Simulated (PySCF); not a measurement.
**UBLYP/ma-def2-TZVP run of NCO (nco radical)**

We compute a structure relaxation of NCO (nco radical). 

The results are computed with PySCF 2.14.0.

1 further run of the same task is left out (set aside as unsound or not needed).

**Experimental background.**

NIST CCCBDB quotes, for the gas: dipole moment 0.64 D.

The results are compared with them further down.

### 1 The molecule

The species is NCO (3 atoms), meant as a doublet with charge 0. SMILES: `[N]=C=O`. The shape is that of a PBE0-D4/def2-TZVP optimisation. The run starts from this shape.

Bond lengths: N1–C2 1.222 Å, C2–O3 1.171 Å. Angles: N1–C2–O3 180.0°.

### 2 A structure relaxation at UBLYP/ma-def2-TZVP

Contents of calc.py:

```python
from pyscf import gto, dft
from pyscf.geomopt.geometric_solver import kernel as optimise

system = gto.Mole()
system.atom = [
    ('N', (0.968200, 0.423100, 0.579200)),
    ('C', (-0.013800, -0.006000, -0.008300)),
    ('O', (-0.954400, -0.417100, -0.571000)),
]
system.spin = 1
system.basis = 'ma-def2-tzvp'
system.verbose = 3
system.max_memory = 1860
system.charge = 0
system.build()

ks = dft.UKS(system)
ks.xc = 'blyp'
ks.conv_tol = 1e-10
ks.grids.level = 4
converged, mol_eq = optimise(ks, maxsteps=60, convergence_set='GAU_TIGHT')
print('converged:', converged)
print(mol_eq.tostring())

ks.reset(mol_eq)
system = mol_eq
ks.kernel()
if not ks.converged:
    ks = ks.newton().run(ks.mo_coeff, ks.mo_occ)
etot = ks.e_tot
print('E(%s) = %.9f' % ('BLYP', etot))
```

The run is started by

```bash
$ OMP_NUM_THREADS=1 python calc.py
```

Standard output:

```text
convergence_set           GAU_TIGHT
maxiter                   60
----------------------------------------------------------
Custom engine selected.
Bonds will be generated from interatomic distances less than 1.20 times sum of covalent radii
9 internal coordinates being used (instead of 9 Cartesians)
Internal coordinate system (atoms numbered from 1):
Distance 1-2
Distance 2-3
LinearAngleX 1-2-3
LinearAngleY 1-2-3
Translation-X 1-3
Translation-Y 1-3
Translation-Z 1-3
Rotation-A 1-3
Rotation-B 1-3
Rotation-C 1-3
> ===== Optimization Info: ====
> Job type: Energy minimization
> Maximum number of optimization cycles: 60
> Initial / maximum trust radius (Angstrom): 0.100 / 0.300
> Convergence Criteria:
> Will converge when all 5 criteria are reached:
>  |Delta-E| < 1.00e-06
>  RMS-Grad  < 1.00e-05
>  Max-Grad  < 1.50e-05
>  RMS-Disp  < 4.00e-05
>  Max-Disp  < 6.00e-05
> === End Optimization Info ===

Geometry optimization cycle 1
Cartesian coordinates (Angstrom)
 Atom        New coordinates             dX        dY        dZ
   N   0.968200   0.423100   0.579200    0.000000  0.000000  0.000000
   C  -0.013800  -0.006000  -0.008300    0.000000  0.000000  0.000000
   O  -0.954400  -0.417100  -0.571000    0.000000  0.000000  0.000000

WARN: Mole.unit (angstrom) is changed to Bohr

WARN: HOMO -0.305383750364664 >= LUMO -0.305383750364662

converged SCF energy = -168.058166710677  <S^2> = 0.75540564  2S+1 = 2.0053984
--------------- UKS_Scanner gradients ---------------
         x                y                z
0 N    -0.0148496574    -0.0064918214    -0.0088835364
1 C    -0.0141323666    -0.0061713166    -0.0084564549
2 O     0.0289841761     0.0126639162     0.0173428216
----------------------------------------------
cycle 1: E = -168.058166711  dE = -168.058  norm(grad) = 0.0441829
Step    0 : Gradient = 2.551e-02/3.607e-02 (rms/max) Energy = -168.0581667107
Hessian Eigenvalues: 5.00000e-02 5.00000e-02 5.00000e-02 ... 2.50000e-01 9.44448e-01 1.21085e+00

Geometry optimization cycle 2
Cartesian coordinates (Angstrom)
 Atom        New coordinates             dX        dY        dZ
   N   0.977931   0.427347   0.585053    0.009731  0.004247  0.005853
   C  -0.012373  -0.005386  -0.007458    0.001427  0.000614  0.000842
   O  -0.965626  -0.421985  -0.577785   -0.011226 -0.004885 -0.006785
converged SCF energy = -168.058990354558  <S^2> = 0.75576095  2S+1 = 2.0057527
--------------- UKS_Scanner gradients ---------------
         x                y                z
0 N    -0.0003786454    -0.0001670870    -0.0002267301
1 C    -0.0056065034    -0.0024462843    -0.0033554070
2 O     0.0059875263     0.0026142581     0.0035850369
----------------------------------------------
cycle 2: E = -168.058990355  dE = -0.000823644  norm(grad) = 0.0102194
Step    1 : Displace = 1.074e-02/1.396e-02 (rms/max) Trust = 1.000e-01 (=) Grad = 5.900e-03/7.452e-03 (rms/max) E (change) = -168.0589903546 (-8.236e-04) Quality = 1.147
Hessian Eigenvalues: 5.00000e-02 5.00000e-02 5.00000e-02 ... 2.50000e-01 9.43497e-01 1.01694e+00

Geometry optimization cycle 3
Cartesian coordinates (Angstrom)
 Atom        New coordinates             dX        dY        dZ
   N   0.979175   0.427880   0.585839    0.001244  0.000534  0.000786
   C  -0.011434  -0.004983  -0.006912    0.000939  0.000404  0.000546
   O  -0.967900  -0.422956  -0.579227   -0.002274 -0.000971 -0.001442
converged SCF energy = -168.059022897521  <S^2> = 0.75586479  2S+1 = 2.0058562
--------------- UKS_Scanner gradients ---------------
         x                y                z
0 N     0.0008739723     0.0003811689     0.0005223708
1 C    -0.0018562451    -0.0008090523    -0.0011109780
2 O     0.0009846727     0.0004287772     0.0005915110
----------------------------------------------
cycle 3: E = -168.059022898  dE = -3.2543e-05  norm(grad) = 0.00283192
Step    2 : Displace = 1.998e-03/2.815e-03 (rms/max) Trust = 1.414e-01 (+) Grad = 1.635e-03/2.310e-03 (rms/max) E (change) = -168.0590228975 (-3.254e-05) Quality = 1.143
Hessian Eigenvalues: 4.99986e-02 5.00000e-02 5.00000e-02 ... 2.50000e-01 7.68505e-01 1.06289e+00

Geometry optimization cycle 4
Cartesian coordinates (Angstrom)
 Atom        New coordinates             dX        dY        dZ
   N   0.979011   0.427796   0.585785   -0.000164 -0.000084 -0.000054
   C  -0.011054  -0.004820  -0.006703    0.000380  0.000163  0.000209
   O  -0.968210  -0.423070  -0.579496   -0.000310 -0.000114 -0.000269
converged SCF energy = -168.059024934187  <S^2> = 0.75589059  2S+1 = 2.0058819
--------------- UKS_Scanner gradients ---------------
         x                y                z
0 N     0.0003858724     0.0001683997     0.0002301229
1 C    -0.0004422803    -0.0001922141    -0.0002645229
2 O     0.0000588067     0.0000247028     0.0000373071
----------------------------------------------
cycle 4: E = -168.059024934  dE = -2.03667e-06  norm(grad) = 0.000733623
Step    3 : Displace = 3.736e-04/5.110e-04 (rms/max) Trust = 2.000e-01 (+) Grad = 4.236e-04/5.500e-04 (rms/max) E (change) = -168.0590249342 (-2.037e-06) Quality = 1.206
Hessian Eigenvalues: 4.99738e-02 5.00000e-02 5.00000e-02 ... 2.50000e-01 6.02283e-01 1.07175e+00

Geometry optimization cycle 5
Cartesian coordinates (Angstrom)
 Atom        New coordinates             dX        dY        dZ
   N   0.978804   0.427691   0.585710   -0.000207 -0.000105 -0.000075
   C  -0.010955  -0.004777  -0.006664    0.000099  0.000043  0.000038
   O  -0.968203  -0.423045  -0.579583    0.000007  0.000025 -0.000087
converged SCF energy = -168.05902511878  <S^2> = 0.75589558  2S+1 = 2.0058869
--------------- UKS_Scanner gradients ---------------
         x                y                z
0 N     0.0000496574     0.0000217838     0.0000288162
1 C    -0.0000110367    -0.0000043766    -0.0000062410
2 O    -0.0000362253    -0.0000165253    -0.0000196637
----------------------------------------------
cycle 5: E = -168.059025119  dE = -1.84592e-07  norm(grad) = 7.69591e-05
Step    4 : Displace = 1.450e-04/1.884e-04 (rms/max) Trust = 2.828e-01 (+) Grad = 4.443e-05/6.141e-05 (rms/max) E (change) = -168.0590251188 (-1.846e-07) Quality = 1.089
Hessian Eigenvalues: 4.97300e-02 5.00000e-02 5.00000e-02 ... 2.50000e-01 5.95307e-01 9.97071e-01

Geometry optimization cycle 6
Cartesian coordinates (Angstrom)
 Atom        New coordinates             dX        dY        dZ
   N   0.978730   0.427646   0.585706   -0.000074 -0.000045 -0.000003
   C  -0.010977  -0.004785  -0.006695   -0.000022 -0.000008 -0.000031
   O  -0.968193  -0.423023  -0.579652    0.000011  0.000023 -0.000069
converged SCF energy = -168.059025122741  <S^2> = 0.75589526  2S+1 = 2.0058866
--------------- UKS_Scanner gradients ---------------
         x                y                z
0 N     0.0000027686     0.0000014010     0.0000007183
1 C     0.0000050447     0.0000024366     0.0000034498
2 O    -0.0000054205    -0.0000029606    -0.0000012527
----------------------------------------------
cycle 6: E = -168.059025123  dE = -3.96105e-09  norm(grad) = 9.65129e-06
Step    5 : Displace = 2.517e-05/3.395e-05 (rms/max) Trust = 3.000e-01 (+) Grad = 5.572e-06/6.579e-06 (rms/max) E (change) = -168.0590251227 (-3.961e-09) Quality = 1.138
Hessian Eigenvalues: 4.97300e-02 5.00000e-02 5.00000e-02 ... 2.50000e-01 5.95307e-01 9.97071e-01
Converged! =D

converged: True
N           0.97872994        0.42764582        0.58570644
C          -0.01097653       -0.00478527       -0.00669502
O          -0.96819265       -0.42302288       -0.57965175

WARN: HOMO -0.303434083858244 >= LUMO -0.303434083858245

converged SCF energy = -168.059025136656  <S^2> = 0.75589524  2S+1 = 2.0058866
E(BLYP) = -168.059025137
```

It took 1.9 min on 1 thread of Arm Neoverse V1, shared host; peak memory 1.1 GiB.

Steps, from the record of the run:

| step | energy from the first frame kept (eV) | largest force (eV/Å) |
| --- | --- | --- |
| 0 | 0.0000 | 1.8549 |
| 1 | -0.0224 | 0.3832 |
| 2 | -0.0233 | 0.1188 |
| 3 | -0.0234 | 0.0283 |
| 4 | -0.0234 | 0.0032 |
| 5 | -0.0234 | 0.0003 |

After the run. Bond lengths: N1–C2 1.232 Å, C2–O3 1.191 Å. Angles: N1–C2–O3 180.0°.

### 3 What came out

Level: UBLYP/ma-def2-TZVP.

```
                          quantity          value
           total energy at the end  -168.05903 Eh
                     dipole moment         0.74 D
HOMO energy (highest over α and β)       -7.60 eV
 LUMO energy (lowest over α and β)       -7.20 eV
                              ⟨S²⟩          0.756
```

In words: At the final geometry: Bond lengths: N1–C2 1.232 Å, C2–O3 1.191 Å. Angles: N1–C2–O3 180.0°. The optimisation took 5 steps and changed the energy by -0.023 eV. The measured dipole moment is 0.64 D (NIST CCCBDB); the computed value is 0.10 D (15 %) too high.
